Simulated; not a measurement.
PbCl2 (Pnma, No. 62), treated with PBE-D3(BJ) (plane waves, PAW).

Numerical settings: plane-wave cutoff 520 eV, 8×6×4 k mesh (along the axes of the cell as run), Fermi–Dirac smearing 0.01 eV, scalar-relativistic PAW data made under PBE.

The cell is scaled about its equilibrium volume:

Shape and atoms are relaxed at each volume.

```json
[
 {"V (Å³/atom)": "25.164", "P (GPa)": "1.33", "direct gap at Γ (eV)": "4.176", "smallest gap on the k mesh (eV)": "3.794"},
 {"V (Å³/atom)": "25.689", "P (GPa)": "0.61", "direct gap at Γ (eV)": "4.206", "smallest gap on the k mesh (eV)": "3.827"},
 {"V (Å³/atom)": "26.213", "P (GPa)": "0.00", "direct gap at Γ (eV)": "4.236", "smallest gap on the k mesh (eV)": "3.852"},
 {"V (Å³/atom)": "26.737", "P (GPa)": "-0.52", "direct gap at Γ (eV)": "4.255", "smallest gap on the k mesh (eV)": "3.853"},
 {"V (Å³/atom)": "27.261", "P (GPa)": "-0.94", "direct gap at Γ (eV)": "4.266", "smallest gap on the k mesh (eV)": "3.820"}
]
```

The fundamental gap (3.85 eV at the equilibrium volume, with added k points) lies elsewhere than Γ–Γ.

Measured, for comparison: band gap 4.86 eV (temperature not stated, not corrected to a static lattice; as tabulated in Jishi et al. (2016), arXiv:1606.03425).

Note: the bulk modulus comes from volumes at which shape and atoms were relaxed.

Spin–orbit coupling is not included; with these elements it can move the gap by several tenths of an eV or more.
